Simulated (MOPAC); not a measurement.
MOPAC input (PM3):

```
PM3 FORCE THERMO(298,298) PRECISE LET GEO-OK AUX(PRECISION=9) THREADS=1
CH2O2

O    -0.99104243 1   -0.44756252 1   -0.01858085 1
C    -0.01006962 1    0.47150090 1    0.00418349 1
O     1.12994801 1    0.06198582 1    0.01706767 1
H    -0.64202678 1   -1.33477335 1   -0.02163349 1
H    -0.39722021 1    1.49582470 1    0.00793863 1
```

Output:

```
 *******************************************************************************
 **                                                                           **
 **                              MOPAC v23.2.5                                **
 **                                                                           **
 *******************************************************************************
 ** MOPAC's Digital Object Identifier: https://doi.org/10.5281/zenodo.6511958 **
 **                                                                           **
 ** Please cite the open-source release paper for use of this MOPAC version:  **
 ** J. E. Moussa and J. J. P. Stewart (2026)                                  **
 ** MOPAC: An open-source semiempirical molecular orbital program             **
 ** J. Open Source Softw., 11(119), 8025, https://doi.org/10.21105/joss.08025 **
 *******************************************************************************

                              PM3 CALCULATION RESULTS

 *******************************************************************************
 *  PM3        - The PM3 Hamiltonian to be used
 *  GEO-OK     - OVERRIDE INTERATOMIC DISTANCE AND OTHER SAFETY CHECKS
 *  LET        - OVERRIDE SOME SAFETY CHECKS
 *  PRECISE    - TIGHTER CRITERIA TO BE USED
 *  FORCE      - FORCE CALCULATION SPECIFIED
 *  AUX        - OUTPUT AUXILIARY INFORMATION
 *  THERMO     - THERMODYNAMIC QUANTITIES TO BE CALCULATED
 *******************************************************************************
PM3 FORCE THERMO(298,298) PRECISE LET GEO-OK AUX(PRECISION=9) THREADS=1
 CH2O2

   ATOM   CHEMICAL          X               Y               Z
  NUMBER   SYMBOL      (ANGSTROMS)     (ANGSTROMS)     (ANGSTROMS)

     1       O         -0.99104243  *  -0.44756252  *  -0.01858085  *
     2       C         -0.01006962  *   0.47150090  *   0.00418349  *
     3       O          1.12994801  *   0.06198582  *   0.01706767  *
     4       H         -0.64202678  *  -1.33477335  *  -0.02163349  *
     5       H         -0.39722021  *   1.49582470  *   0.00793863  *

          CARTESIAN COORDINATES

    NO.       ATOM           X           Y           Z

     1         O         -0.9910     -0.4476     -0.0186
     2         C         -0.0101      0.4715      0.0042
     3         O          1.1299      0.0620      0.0171
     4         H         -0.6420     -1.3348     -0.0216
     5         H         -0.3972      1.4958      0.0079

  H: (PM3): J. J. P. STEWART, J. COMP. CHEM. 10, 209 (1989).
  C: (PM3): J. J. P. STEWART, J. COMP. CHEM. 10, 209 (1989).
  O: (PM3): J. J. P. STEWART, J. COMP. CHEM. 10, 209 (1989).

           Empirical Formula: C H2 O2  =     5 atoms

      MOLECULAR POINT GROUP   :   Cs

      RHF CALCULATION, NO. OF DOUBLY OCCUPIED LEVELS = 9

          HEAT OF FORMATION =     -94.442571 KCALS/MOLE

          CARTESIAN COORDINATE DERIVATIVES

[...]
 TRANSITION DIPOLE   0.2889         O 1 -- H 4         +15.7% ( 44.8%)      2.7%
 TRAVEL (Ang.)       0.2709         O 1 -- O 3         +10.2% ( 36.0%)     60.5%
 REDUCED MASS        0.9326         O 1 -- C 2          +9.9% ( 35.6%)     99.6%
 EFFECTIVE MASS      3.0582
 FORCE CONSTANT      0.5334

 VIBRATION          5    3A'         ATOM PAIR     ENERGY CONTRIBUTION    RADIAL
 FREQUENCY          1272.26         O 1 -- H 4         +63.8% ( 88.1%)      1.3%
 TRANSITION DIPOLE   0.5866         O 1 -- O 3         +15.4% ( 43.3%)     89.2%
 TRAVEL (Ang.)       0.2220         O 1 -- C 2          +9.6% ( 34.1%)     64.7%
 REDUCED MASS        1.0754         C 2 -- H 5          +6.0% ( 27.1%)      0.1%
 EFFECTIVE MASS      4.3658
 FORCE CONSTANT      1.0256

 VIBRATION          6    4A'         ATOM PAIR     ENERGY CONTRIBUTION    RADIAL
 FREQUENCY          1360.78         O 1 -- C 2         +42.8% ( 94.3%)     92.4%
 TRANSITION DIPOLE   2.0446         C 2 -- O 3         +20.8% ( 65.6%)      0.5%
 TRAVEL (Ang.)       0.1031         C 2 -- H 5         +18.0% ( 61.2%)     18.4%
 REDUCED MASS        4.6577         O 1 -- H 4          +9.2% ( 43.8%)     85.2%
 EFFECTIVE MASS     11.9853
 FORCE CONSTANT      5.0815

 VIBRATION          7    5A'         ATOM PAIR     ENERGY CONTRIBUTION    RADIAL
 FREQUENCY          1942.90         C 2 -- O 3         +51.1% ( 98.7%)     99.6%
 TRANSITION DIPOLE   4.3055         O 1 -- C 2         +20.3% ( 62.3%)     34.2%
 TRAVEL (Ang.)       0.0758         C 2 -- H 5         +19.4% ( 60.8%)      9.5%
 REDUCED MASS        6.0428         O 1 -- O 3          +8.8% ( 41.0%)     62.8%
 EFFECTIVE MASS     13.1139
 FORCE CONSTANT     13.4397

 VIBRATION          8    6A'         ATOM PAIR     ENERGY CONTRIBUTION    RADIAL
 FREQUENCY          2973.71         C 2 -- H 5         +94.4% ( 99.7%)    100.0%
 TRANSITION DIPOLE   0.1897         C 2 -- O 3          +3.1% ( 18.0%)     63.3%
 TRAVEL (Ang.)       0.1558         O 1 -- C 2          +2.5% ( 16.2%)      9.2%
 REDUCED MASS        0.9336
 EFFECTIVE MASS      1.7541
 FORCE CONSTANT      4.8644

 VIBRATION          9    7A'         ATOM PAIR     ENERGY CONTRIBUTION    RADIAL
 FREQUENCY          3838.82         O 1 -- H 4         +99.2% (100.0%)     99.9%
 TRANSITION DIPOLE   0.4165         O 1 -- O 3          +0.4% (  6.3%)      2.0%
 TRAVEL (Ang.)       0.1361         O 1 -- C 2          +0.4% (  6.2%)     11.0%
 REDUCED MASS        0.9481
 EFFECTIVE MASS      1.3791
 FORCE CONSTANT      8.2320

      SYMMETRY NUMBER FOR POINT-GROUP Cs  =  1

          SYSTEM IS A GROUND STATE

 CH2O2

          MOLECULE IS NOT LINEAR

          THERE ARE  9 GENUINE VIBRATIONS IN THIS SYSTEM
          THIS THERMODYNAMICS CALCULATION IS LIMITED TO
          MOLECULES WHICH HAVE NO INTERNAL ROTATIONS

                    CALCULATED THERMODYNAMIC PROPERTIES
                                          *
   TEMP. (K)   PARTITION FUNCTION   H.O.F.    ENTHALPY  HEAT CAPACITY ENTROPY
                                   KCAL/MOL   CAL/MOLE    CAL/K/MOL  CAL/K/MOL

 298.00  VIB.     0.1207D+01                   323.7402     3.5015     1.4605
         ROT.     0.8964D+04                   888.2803     2.9808    21.0663
         INT.     0.1082D+05                  1212.0205     6.4823    22.5267
         TRA.     0.3019D+27                  1480.4672     4.9680    37.4027
         TOT.                      -94.443    2692.4876    11.4503    59.9295

   *: NOTE: HEATS OF FORMATION ARE RELATIVE TO THE
            ELEMENTS IN THEIR STANDARD STATE AT 298K
              (=  Standard Enthalpy of Formation).

            Hvib:  Zero-point energy is not included.
                   frequencies of less than zero cm-1 are not included.
            Hrot = (3/2)RT
            Htra = (3/2)RT + pV = (5/2)RT

            Heat capacity is Cp, not Cv

          For more information, see: HTTP://OpenMOPAC.net/Manual/thermochemistry.html

           FORCE CONSTANT IN CARTESIAN COORDINATES (Millidynes/A)

    ATOM   CHEMICAL       X               Y               Z
   NUMBER   SYMBOL  FORCE CONSTANT  FORCE CONSTANT  FORCE CONSTANT

      1       O        8.895467        8.547717        0.396259
      2       C       11.349302       17.417650        2.096821
      3       O        4.153918       12.485552        0.283821
      4       H        2.015024        7.061150        0.161393
      5       H        1.216090        4.169536        0.344802

 **********************
 *                    *
 * JOB ENDED NORMALLY *
 *                    *
 **********************

 == MOPAC DONE ==
```
